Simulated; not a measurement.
Si₂Mo (MoSi2 or CaC2 type): measured values beside static-lattice DFT from the program (plane waves, PAW), each functional on its own relaxed cell.

Basis and source of the measured values:
- a, c: temperature not stated; as given in Orest Pavlosiuk, Przemysław Wojciech Swatek, Jian-Ping Wang et al., Physical review. B. (2022), arXiv:2202.05362
- ΔH_f: room temperature; 298 K; as given in Amanda Wang, Ryan Kingsbury, Matthew McDermott et al., Scientific Reports (2021), doi:10.1038/s41598-021-94550-5

```tsv
quantity	measured	PBE	r²SCAN
a (Å)	3.205	___	3.202
c (Å)	7.845	___	7.820
ΔH_f (eV/atom)	-0.50	___	-0.47
```

Problem. Some entries are withheld; supply them.

Solution. 
- a (Å), PBE: 3.217
- c (Å), PBE: 7.873
- ΔH_f (eV/atom), PBE: -0.49

Where the basis is not the static lattice, differences also hold thermal and zero-point effects, which the calculations leave out.

All cells were relaxed under the symmetry of their starts (and spin orders); stability against distortions was not tested throughout. Rows with no word on spin ran without spin polarisation. Spin–orbit coupling is left out wherever it is not named.

Potentials: the earlier of the program's two PAW sets. The files were generated under PBE; for other functionals the program regenerates the frozen cores, and for LDA and PBEsol the local potential too.

The program is a plane-wave DFT code.

Formation energies count from the lowest solids of the elements computed at the same level, not from gases.
